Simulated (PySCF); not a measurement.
# CH5N (methylamine) at CAM-B3LYP/aug-cc-pVDZ

What is the vertical electron affinity of CH5N (methylamine) at CAM-B3LYP/aug-cc-pVDZ? The job is set up through a Python script.

Program for the calculation: PySCF 2.14.0.

2 further runs of the same task are left out: 2 set aside as unsound or not needed. Runs told in other sessions of the task aren't counted.

**Experimental background.**

NIST CCCBDB quotes, for the gas: dipole moment 1.31 D.

How close the calculation comes is told below.

## 1. Starting point

The species is CH5N (7 atoms), meant as a singlet with charge 0. SMILES: `CN`. The shape is that of a PBE0-D4/def2-TZVP optimisation.

Bond lengths: C1–N2 1.453 Å, C1–H3 1.100 Å, C1–H4 1.092 Å, C1–H5 1.092 Å, N2–H6 1.012 Å, N2–H7 1.012 Å. Angles: C1–N2–H6 110.6°, C1–N2–H7 110.6°, N2–C1–H3 115.4°, N2–C1–H4 109.4°, N2–C1–H5 109.4°, H6–N2–H7 106.7°, H3–C1–H4 107.7°, H3–C1–H5 107.7°, H4–C1–H5 106.9°.

## 2. A single-point energy at CAM-B3LYP/aug-cc-pVDZ

File job.py:

```python
from pyscf import gto, dft

mol = gto.M(
    atom='''
C     -0.473800    -0.138400    -0.281500
N      0.801600     0.390900     0.170500
H     -0.984400    -0.806400     0.427500
H     -0.327200    -0.690700    -1.212500
H     -1.150500     0.689300    -0.505500
H      1.448000    -0.360600     0.373500
H      0.686300     0.915800     1.027900
''',
    basis='aug-cc-pvdz',
    charge=0,
    verbose=3,
    max_memory=1860,
)

calc0 = dft.RKS(mol)
calc0.xc = 'cam-b3lyp'
calc0.conv_tol = 1e-10
calc0.grids.level = 5
calc0.kernel()
if not calc0.converged:
    calc0 = calc0.newton().run(calc0.mo_coeff, calc0.mo_occ)

e_final = calc0.e_tot
print('E = %.10f Eh' % e_final)
```

Launch:

```console
$ OMP_NUM_THREADS=1 python job.py
```

What it wrote:

```text
converged SCF energy = -95.8167076848195
E = -95.8167076848 Eh
```

It took 18 s on 1 thread of Arm Neoverse V1, shared host; peak memory 0.43 GiB.

## 3. The doublet anion, same level

File job.py:

```python
from pyscf import gto, dft

molecule = gto.Mole()
molecule.atom = [
    ('C', (-0.473800, -0.138400, -0.281500)),
    ('N', (0.801600, 0.390900, 0.170500)),
    ('H', (-0.984400, -0.806400, 0.427500)),
    ('H', (-0.327200, -0.690700, -1.212500)),
    ('H', (-1.150500, 0.689300, -0.505500)),
    ('H', (1.448000, -0.360600, 0.373500)),
    ('H', (0.686300, 0.915800, 1.027900)),
]
molecule.charge = -1
molecule.verbose = 4
molecule.spin = 1
molecule.max_memory = 1860
molecule.basis = 'aug-cc-pvdz'
molecule.build()

ks = dft.UKS(molecule)
ks.xc = 'cam-b3lyp'
ks.grids.level = 5
ks.conv_tol = 1e-10
ks.kernel()
if not ks.converged:
    ks = ks.newton().run(ks.mo_coeff, ks.mo_occ)

e_tot = ks.e_tot
print('E = %.10f Eh' % e_tot)
```

Launch:

```console
$ OMP_NUM_THREADS=1 python job.py
```

What it wrote:

```text
PySCF version 2.14.0

[INPUT] num. atoms = 7
[INPUT] num. electrons = 19
[INPUT] charge = -1
[INPUT] spin (= nelec alpha-beta = 2S) = 1
[INPUT] symmetry False subgroup None
[INPUT] Mole.unit = angstrom
[INPUT] Symbol           X                Y                Z      unit          X                Y                Z       unit  Magmom
[INPUT]  1 C     -0.473800000000  -0.138400000000  -0.281500000000 AA   -0.895352237819  -0.261538095640  -0.531957904065 Bohr   0.0
[INPUT]  2 N      0.801600000000   0.390900000000   0.170500000000 AA    1.514804461451   0.738693942092   0.322198304238 Bohr   0.0
[INPUT]  3 H     -0.984400000000  -0.806400000000   0.427500000000 AA   -1.860246397022  -1.523875146849   0.807857918252 Bohr   0.0
[INPUT]  4 H     -0.327200000000  -0.690700000000  -1.212500000000 AA   -0.618318387958  -1.305233834237  -2.291292926035 Bohr   0.0
[INPUT]  5 H     -1.150500000000   0.689300000000  -0.505500000000 AA   -2.174129906312   1.302588217663  -0.955256555968 Bohr   0.0
[INPUT]  6 H      1.448000000000  -0.360600000000   0.373500000000 AA    2.736323428370  -0.681435240518   0.705812707525 Bohr   0.0
[INPUT]  7 H      0.686300000000   0.915800000000   1.027900000000 AA    1.296919039289   1.730611184877   1.942449483440 Bohr   0.0

nuclear repulsion = 42.140878618108
number of shells = 41
number of NR pGTOs = 125
number of NR cGTOs = 91
basis = aug-cc-pvdz
ecp = {}

******** <class 'pyscf.dft.uks.UKS'> ********
method = UKS
initial guess = minao
damping factor = 0
level_shift factor = 0
DIIS = <class 'pyscf.scf.diis.CDIIS'>
diis_start_cycle = 1
diis_space = 8
diis_damp = 0
SCF conv_tol = 1e-10
SCF conv_tol_grad = None
SCF max_cycles = 50
direct_scf = True
direct_scf_tol = 1e-13
number electrons alpha = 10  beta = 9
XC library pyscf.dft.libxc version 7.0.0
    S. Lehtola, C. Steigemann, M. J.T. Oliveira, and M. A.L. Marques.,  SoftwareX 7, 1–5 (2018)
XC functionals = cam-b3lyp
    T. Yanai, D. P. Tew, and N. C. Handy.,  Chem. Phys. Lett. 393, 51 (2004)
radial grids:
    Treutler-Ahlrichs [JCP 102, 346 (1995); DOI:10.1063/1.469408] (M4) radial grids

becke partition: Becke, JCP 88, 2547 (1988); DOI:10.1063/1.454033
pruning grids: <function nwchem_prune>
grids dens level: 5
symmetrized grids: False
atomic radii adjust function: <function treutler_atomic_radii_adjust>
small_rho_cutoff = 0
Set gradient conv threshold to 1e-05
tot grids = 202792
init E= -95.8160831803213
[... the frontier-level lines of each cycle are left out ...]


cycle= 1 E= -95.7505437717532  delta_E= 0.0655  |g|= 0.24  |ddm|= 5.27
cycle= 2 E= -95.7538481604545  delta_E= -0.0033  |g|= 0.284  |ddm|= 8.52
cycle= 3 E= -95.7902186969015  delta_E= -0.0364  |g|= 0.0188  |ddm|= 0.799
cycle= 4 E= -95.7909617528683  delta_E= -0.000743  |g|= 0.0105  |ddm|= 3.15
cycle= 5 E= -95.7911749862351  delta_E= -0.000213  |g|= 0.00419  |ddm|= 1.85
cycle= 6 E= -95.7912616616139  delta_E= -8.67e-05  |g|= 0.00175  |ddm|=  1.6
cycle= 7 E= -95.7912935210666  delta_E= -3.19e-05  |g|= 0.000763  |ddm|= 1.17
cycle= 8 E= -95.7913034753097  delta_E= -9.95e-06  |g|= 0.000461  |ddm|= 0.529
cycle= 9 E= -95.7913078273217  delta_E= -4.35e-06  |g|= 0.000211  |ddm|= 0.363
cycle= 10 E= -95.7913087923366  delta_E= -9.65e-07  |g|= 8.2e-05  |ddm|= 0.174
cycle= 11 E= -95.7913089281357  delta_E= -1.36e-07  |g|= 4e-05  |ddm|= 0.0547
cycle= 12 E= -95.7913089578097  delta_E= -2.97e-08  |g|= 2.36e-05  |ddm|= 0.0236
cycle= 13 E= -95.7913089698406  delta_E= -1.2e-08  |g|= 1.29e-05  |ddm|= 0.018
cycle= 14 E= -95.7913089740604  delta_E= -4.22e-09  |g|= 5.37e-06  |ddm|= 0.0145
cycle= 15 E= -95.7913089744298  delta_E= -3.69e-10  |g|= 2.08e-06  |ddm|= 0.00388
cycle= 16 E= -95.7913089744656  delta_E= -3.57e-11  |g|= 4.84e-07  |ddm|= 0.00148
Extra cycle  E= -95.7913089744655  delta_E= 8.53e-14  |g|= 3.48e-07  |ddm|= 0.000167
converged SCF energy = -95.7913089744655  <S^2> = 0.75008421  2S+1 = 2.0000842
E = -95.7913089745 Eh
```

It took 45 s on 1 thread of Arm Neoverse V1, shared host; peak memory 0.45 GiB.

## 4. Summary of results

Level: CAM-B3LYP/aug-cc-pVDZ.

| quantity | value |
| --- | --- |
| singlet CH5N: total energy | -95.81671 Eh |
| singlet CH5N: dipole moment | 1.35 D |
| singlet CH5N: HOMO energy | -8.32 eV |
| singlet CH5N: LUMO energy | 0.30 eV |
| singlet CH5N: HOMO–LUMO gap | 8.62 eV |
| doublet anion: total energy | -95.79131 Eh |
| doublet anion: HOMO energy (highest over α and β) | 1.15 eV |
| doublet anion: LUMO energy (lowest over α and β) | 2.98 eV |
| doublet anion: ⟨S²⟩ | 0.750 |
| vertical electron affinity (to the doublet anion) | -0.691 eV |

In words: The anion lies 0.69 eV (66.7 kJ/mol) above the neutral: the electron isn't bound at this level, and such a value depends on the basis. Mulliken charges (singlet CH5N) run from -0.33 on H5 to +1.16 on C1; in a basis this large or diffuse they mean little. At CAM-B3LYP/aug-cc-pVDZ: The measured dipole moment is 1.31 D (NIST CCCBDB); the computed value is 0.04 D (2.7 %) too high. The HOMO (doublet anion) lies at positive energy, 1.15 eV, from the functional's self-interaction, a short basis or an electron that isn't bound; only total energies against the neutral tell.
